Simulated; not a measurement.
Results of PBE-D3(BJ) (PAW) for rock-salt RbF.

Settings: plane-wave cutoff 520 eV, 10×10×10 k mesh, Fermi–Dirac smearing 0.01 eV, scalar-relativistic PAW data made under PBE.

Energies at three volumes about the minimum:

| V (Å³/atom) | E − E_lowest (meV/atom) |
|---|---|
| 22.339 | 0.80 |
| 22.795 | 0.00 |
| 23.251 | 0.75 |

Q: Fit a parabola by hand: where is the minimum, what lattice constant follows, and what is the bulk modulus?

A: Slopes: (0.00 − 0.80)/(22.795 − 22.339) = -1.754 and (0.75 − 0.00)/(23.251 − 22.795) = 1.645 meV/Å³. Curvature E″ = 2 × (1.645 − (-1.754))/(23.251 − 22.339) = 7.454 meV/Å⁶. From the middle of the first interval, the slope vanishes at V0 = 22.5670 − (-1.754)/7.454 = 22.802 Å³/atom. B = V0 E″ = 22.802 × 7.454 meV/Å³ × 0.1602 GPa per meV/Å³ = 27.2 GPa. With 8 atoms in the cube, a = (8 × 22.802)^(1/3) = 5.671 Å. The full Birch–Murnaghan fit to all volumes gives V0 = 22.794 Å³/atom and B0 = 27.3 GPa.

Measured, for comparison: bulk modulus 30.1 GPa (4 K, zero-point motion not removed; as tabulated in Doll and Stoll (1998), arXiv:cond-mat/9801031). Computed (rounded) less measured: bulk modulus -9 %.

The program is a code for electronic structure.
